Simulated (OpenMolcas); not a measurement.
**HF/ANO-L-MB run of C2H4S (thiirane)**

Wanted: a single-point energy of C2H4S (thiirane). 

Program for the calculation: OpenMolcas 26.06.

**What was measured.**

NIST CCCBDB quotes, for the gas: dipole moment 1.85 D.

How close the calculation comes is told below.

**1. The system as given**

C2H4S has 7 atoms, charge 0, and is taken as a singlet. As SMILES, `C1CS1`. The coordinates come from a PBE0-D4/def2-TZVP relaxation.

Bond lengths: C1–C2 1.478 Å, C1–S3 1.802 Å, C2–S3 1.802 Å, C1–H4 1.084 Å, C1–H5 1.084 Å, C2–H6 1.084 Å, C2–H7 1.084 Å. Some angles: C1–C2–S3 65.8°, C2–C1–S3 65.8°, C1–S3–C2 48.4°, C1–C2–H6 118.1°, C1–C2–H7 118.1°, S3–C2–H6 115.4°, S3–C2–H7 115.4°, C2–C1–H4 118.1°, C2–C1–H5 118.1°, S3–C1–H4 115.4°.

**2. A single-point energy at HF/ANO-L-MB**

coord.xyz

```xyz
7

C     -0.515770     0.123480    -0.520180
C      0.600760    -0.036080     0.435470
S     -0.898110    -0.923600     0.895080
H     -0.448740    -0.388430    -1.473330
H     -1.032050     1.076250    -0.547280
H      0.855300     0.806520     1.068140
H      1.438610    -0.658150     0.142080
```

step1.inp

```
>>> EXPORT MOLCAS_PRINT=2
&GATEWAY
COORD = coord.xyz
BASIS = ANO-L-MB
GROUP = NoSym
&SEWARD
&SCF
PRORBITALS = 0
```

Run with:

```sh
$ export MOLCAS_MEM=1860
$ pymolcas step1.inp > step1.log
```

The program printed:

```text
--- Start Module: gateway ---
[...]
--- Stop Module: gateway /rc=_RC_ALL_IS_WELL_ ---
--- Start Module: seward ---
[...]
      Basis functions           23
--- Stop Module: seward /rc=_RC_ALL_IS_WELL_ ---
--- Start Module: scf ---
[...]
       Convergence after   9 Iterations
[...]
::    Total SCF energy                               -475.3079565842
[...]
      Total spin, S                                     0.0000000000
[...]
      Total electronic charge=   32.000000
      Total            charge=   -0.000000
[...]
      Dipole Moment (debye):
      Origin of the operator (angstrom)=   -0.4479   -0.4606    0.4464
                   X=  5.7449E-01               Y=  5.9080E-01               Z= -5.7256E-01           Total=  1.0034E+00
      Quadrupole Moment (debye*angstrom):
[...]
--- Stop Module: scf /rc=_RC_ALL_IS_WELL_ ---
[...]
```

It took 1.9 s on 1 thread of Arm Neoverse V2, shared host; peak memory 0.37 GiB.

**3. Results**

At HF/ANO-L-MB:

| quantity | value |
| --- | --- |
| total energy | -475.30796 Eh |
| dipole moment | 1.00 D |
| HOMO energy | -11.08 eV |
| LUMO energy | 3.91 eV |
| HOMO–LUMO gap | 14.99 eV |

Mulliken charges run from -0.57 on C1 to +0.25 on H4. Experiment gives 1.85 D for the dipole moment (NIST CCCBDB), so the computed value is 0.85 D (46 %) too low.
